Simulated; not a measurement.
# CHB (singlet): from Hartree-Fock to the top rungs at distance C2–H3 = 1.507 Å, cc-pVDZ, part 2 of 2

Gaussian basis; cc-pVDZ, core rule «outside noble gas», up to 2 orbitals frozen.

## (11) CASSCF and MRCISD+Q, 8 electrons in 9 orbitals

in.yaml

```yaml
crystal:
  periodic: [false, false, false]
  atoms:
    - {symbol: B, position_ang: [0.000000, 0.073543, 0.797841]}
    - {symbol: C, position_ang: [0.000000, -0.131834, -0.569778]}
    - {symbol: H, position_ang: [0.000000, 0.782125, -1.767996]}
basis:
  gaussian: {orbitals: cc-pVDZ}
correlation: {method: fic_mrcisd_q, electrons: outside_noble_gas, active_space: {window: {electrons: 8, orbitals: 9}, shells: [{species: B, l: s, shell: 2}, {species: B, l: p, shell: 2}, {species: C, l: s, shell: 2}, {species: C, l: p, shell: 2}, {species: H, l: s, shell: 1}]}}
```

On the command line:

```bash
$ dft run in.yaml --threads 1 --pin off --events-out ev --progress --plain --max-ram 2393MiB
```

Log, shortened:

```text
Functional definition: HF
  name "HF"
  cite "Fock, Z. Phys. 61, 126 (1930) doi:10.1007/BF01340294"
  parent pbe
[...]
593 factors; integrals over basis functions are off by at most 1.6e-7 eV
[...]
mean field -1708.86953787 eV, -62.7997972034 hartree, gradient 3.2e-6 eV, S^2 0.000000; 11 other end points of the search recorded, 0 dependent functions left out; unrestricted orbitals would lower it
reference -1708.86953787 eV, -62.7997972034 hartree; 6, 6 occupied and 27, 27 virtual orbitals, 593 factors
state -1713.88546567 eV, -62.9841291501 hartree
contracted CI cycle   1: correlation 0.00000000 eV, 0.0000000000 hartree, residual 1.26e1 eV
contracted CI cycle   2: correlation -2.35648534 eV, -0.0865992390 hartree, residual 2.40e0 eV
contracted CI cycle   3: correlation -2.43663617 eV, -0.0895447277 hartree, residual 4.74e-1 eV
contracted CI cycle   4: correlation -2.43999554 eV, -0.0896681822 hartree, residual 1.16e-1 eV
contracted CI cycle   5: correlation -2.44018801 eV, -0.0896752555 hartree, residual 2.98e-2 eV
contracted CI cycle   6: correlation -2.44020034 eV, -0.0896757083 hartree, residual 7.23e-3 eV
contracted CI cycle   7: correlation -2.44020107 eV, -0.0896757353 hartree, residual 1.87e-3 eV
contracted CI cycle   8: correlation -2.44020112 eV, -0.0896757372 hartree, residual 5.00e-4 eV
state -1713.88546567 eV, -62.9841291501 hartree; corrected -1716.43134213 eV, -63.0776883842 hartree
Total energy: -1716.43134213 eV, -63.0776883842 hartree
Checks for a lower state left out: starts, orbital_swaps
```

Run time: 3.4 s. Hardware: 1 thread of Intel Xeon 6975P-C, shared host; peak memory 0.34 GiB.

From the report: 8,036 determinants; active occupations 1.98, 1.92, 1.90, 1.51, 0.48, 0.10, 0.08, 0.02, 0.01.

## (12) CASSCF and MRCISD+Q(relaxed), 8 electrons in 9 orbitals

in.yaml

```yaml
crystal:
  periodic: [false, false, false]
  atoms:
    - {symbol: B, position_ang: [0.000000, 0.073543, 0.797841]}
    - {symbol: C, position_ang: [0.000000, -0.131834, -0.569778]}
    - {symbol: H, position_ang: [0.000000, 0.782125, -1.767996]}
basis:
  gaussian: {orbitals: cc-pVDZ}
correlation: {method: fic_mrcisd_q_relaxed, electrons: outside_noble_gas, active_space: {window: {electrons: 8, orbitals: 9}, shells: [{species: B, l: s, shell: 2}, {species: B, l: p, shell: 2}, {species: C, l: s, shell: 2}, {species: C, l: p, shell: 2}, {species: H, l: s, shell: 1}]}}
```

Launched as before.

Log, shortened:

```text
Functional definition: HF
  name "HF"
  cite "Fock, Z. Phys. 61, 126 (1930) doi:10.1007/BF01340294"
  parent pbe
[...]
593 factors; integrals over basis functions are off by at most 1.6e-7 eV
[...]
mean field -1708.86953787 eV, -62.7997972034 hartree, gradient 3.2e-6 eV, S^2 0.000000; 11 other end points of the search recorded, 0 dependent functions left out; unrestricted orbitals would lower it
reference -1708.86953787 eV, -62.7997972034 hartree; 6, 6 occupied and 27, 27 virtual orbitals, 593 factors
state -1713.88546567 eV, -62.9841291501 hartree
contracted CI cycle   1: correlation 0.00000000 eV, 0.0000000000 hartree, residual 1.26e1 eV
contracted CI cycle   2: correlation -2.35648534 eV, -0.0865992390 hartree, residual 2.59e0 eV
contracted CI cycle   3: correlation -2.45438983 eV, -0.0901971624 hartree, residual 8.64e-1 eV
[...]
contracted CI cycle   8: correlation -2.47014194 eV, -0.0907760420 hartree, residual 5.98e-2 eV
contracted CI cycle   9: correlation -2.47020574 eV, -0.0907783864 hartree, residual 3.66e-2 eV
contracted CI cycle  10: correlation -2.47022990 eV, -0.0907792744 hartree, residual 2.04e-2 eV
contracted CI cycle  11: correlation -2.47023738 eV, -0.0907795495 hartree, residual 1.27e-2 eV
contracted CI cycle  12: correlation -2.47024010 eV, -0.0907796491 hartree, residual 7.11e-3 eV
contracted CI cycle  13: correlation -2.47024097 eV, -0.0907796811 hartree, residual 4.24e-3 eV
contracted CI cycle  14: correlation -2.47024129 eV, -0.0907796932 hartree, residual 2.79e-3 eV
contracted CI cycle  15: correlation -2.47024147 eV, -0.0907796996 hartree, residual 1.97e-3 eV
contracted CI cycle  16: correlation -2.47024155 eV, -0.0907797026 hartree, residual 1.33e-3 eV
state -1713.88546567 eV, -62.9841291501 hartree; corrected -1716.46578684 eV, -63.0789542040 hartree
Total energy: -1716.46578684 eV, -63.0789542040 hartree
Checks for a lower state left out: starts, orbital_swaps
```

Run time: 4.4 s. Hardware: 1 thread of Intel Xeon 6975P-C, shared host; peak memory 0.35 GiB.

From the report: 8,036 determinants; active occupations 1.98, 1.92, 1.90, 1.51, 0.48, 0.10, 0.08, 0.02, 0.01.

## (13) CASSCF and NEVPT2, 8 electrons in 9 orbitals

in.yaml

```yaml
crystal:
  periodic: [false, false, false]
  atoms:
    - {symbol: B, position_ang: [0.000000, 0.073543, 0.797841]}
    - {symbol: C, position_ang: [0.000000, -0.131834, -0.569778]}
    - {symbol: H, position_ang: [0.000000, 0.782125, -1.767996]}
basis:
  gaussian: {orbitals: cc-pVDZ}
correlation: {method: sc_nevpt2, electrons: outside_noble_gas, active_space: {window: {electrons: 8, orbitals: 9}, shells: [{species: B, l: s, shell: 2}, {species: B, l: p, shell: 2}, {species: C, l: s, shell: 2}, {species: C, l: p, shell: 2}, {species: H, l: s, shell: 1}]}}
```

The command is unchanged.

Log, shortened:

```text
Functional definition: HF
  name "HF"
  cite "Fock, Z. Phys. 61, 126 (1930) doi:10.1007/BF01340294"
  parent pbe
[...]
593 factors; integrals over basis functions are off by at most 1.6e-7 eV
[...]
mean field -1708.86953787 eV, -62.7997972034 hartree, gradient 3.2e-6 eV, S^2 0.000000; 11 other end points of the search recorded, 0 dependent functions left out; unrestricted orbitals would lower it
reference -1708.86953787 eV, -62.7997972034 hartree; 6, 6 occupied and 27, 27 virtual orbitals, 593 factors
state -1713.88546567 eV, -62.9841291501 hartree
state -1713.88546567 eV, -62.9841291501 hartree; corrected -1715.86218783 eV, -63.0567723495 hartree
Total energy: -1715.86218783 eV, -63.0567723495 hartree
Checks for a lower state left out: starts, orbital_swaps
```

Wall time 2.3 s (1 thread of Intel Xeon 6975P-C, shared host).

From the report: 8,036 determinants; active occupations 1.98, 1.92, 1.90, 1.51, 0.48, 0.10, 0.08, 0.02, 0.01.

## (14) Natural occupations

Natural occupations of the CASSCF valence state about the gap (report; correlated orbitals 1 to 9): 1.976, 1.922, 1.897, 1.514, 0.476, 0.104, 0.077, 0.021, 0.014. The count of effectively unpaired electrons, Σ n²(2 − n)², is 1.20; a single determinant of this spin has 0.

## (15) Misses and costs

No level here is safe as a reference; RCCSDT(Q) serves as a yardstick only. Rows without a time come out of other runs: HF, MP2 and CCSD of CCSD(T), CCSDT of CCSDT(Q), CASSCF and MRCISD of the multireference runs.

Differences are taken before rounding.

```
                   method  energy from the lowest RHF (meV)  from RCCSDT(Q) (meV)    time
                      RHF                               0.0               +7607.5        
                      UHF                           -2330.6               +5276.9  0.45 s
                     RMP2                           -5679.6               +1927.9        
                     UMP2                           -6041.4               +1566.1        
                     CISD                           -5892.1               +1715.4  0.42 s
                    RCCSD                           -6931.4                +676.1        
                    UCCSD                           -7291.4                +316.1        
                 RCCSD(T)                           -7579.6                 +27.9  0.96 s
                 UCCSD(T)                           -7546.5                 +61.0   2.5 s
                  BCCD(T)                           -7509.0                 +98.5     1 s
                   RCCSDT                           -7532.1                 +75.5        
                   UCCSDT                           -7745.3                -137.8        
                RCCSDT(Q)                           -7607.5                     0   2.4 s
                UCCSDT(Q)                           -7839.9                -232.4    16 s
              CASSCF pair                           -1835.1               +5772.4        
              NEVPT2 pair                           -6441.9               +1165.6  0.39 s
              MRCISD pair                           -6872.5                +735.0        
            MRCISD+Q pair                           -7494.1                +113.4  0.51 s
           CASSCF valence                           -5015.9               +2591.6        
           NEVPT2 valence                           -6992.7                +614.9   2.3 s
           MRCISD valence                           -7456.1                +151.4        
         MRCISD+Q valence                           -7561.8                 +45.7   3.4 s
MRCISD+Q(relaxed) valence                           -7596.3                 +11.3   4.4 s
```

Among the levels timed on like hardware and quicker than the yardstick, those that no quicker one beats, quickest first: NEVPT2 pair (0.39 s, +1165.6 meV); MRCISD+Q pair (0.51 s, +113.4 meV); RCCSD(T) (0.96 s, +27.9 meV).

The program flags UCCSD(T), UCCSDT(Q) as in doubt (see the logs), so those rows may rest on another solution; read them beside their warnings.

## (16) Results

What follows sums up all 2 parts.

```
                      quantity        value
RCCSDT(Q) below the RHF energy   -7.6075 eV
           RMP2 from RCCSDT(Q)  +1927.9 meV
           UMP2 from RCCSDT(Q)  +1566.1 meV
          RCCSD from RCCSDT(Q)   +676.1 meV
       RCCSD(T) from RCCSDT(Q)    +27.9 meV
       UCCSD(T) from RCCSDT(Q)    +61.0 meV
      UCCSDT(Q) from RCCSDT(Q)   -232.4 meV
    NEVPT2 pair from RCCSDT(Q)  +1165.6 meV
  MRCISD+Q pair from RCCSDT(Q)   +113.4 meV
 NEVPT2 valence from RCCSDT(Q)   +614.9 meV
                 T1 diagnostic        0.104
effectively unpaired electrons         1.20
```

What this shows: RCCSD(T) lands +27.9 meV from the yardstick (0.4 % of the correlation energy). CCSD(T) misses by +27.9 meV on the restricted determinant and by +61.0 meV on the unrestricted one; the two need not hold the same state or core. With 1.2 effectively unpaired electrons against 0 the state is strongly multireference. Coupled cluster took another determinant than the lowest Hartree-Fock one. Warnings: restricted reference is unstable; spin contamination; coupled cluster took another determinant than the lowest; large T1 diagnostic.
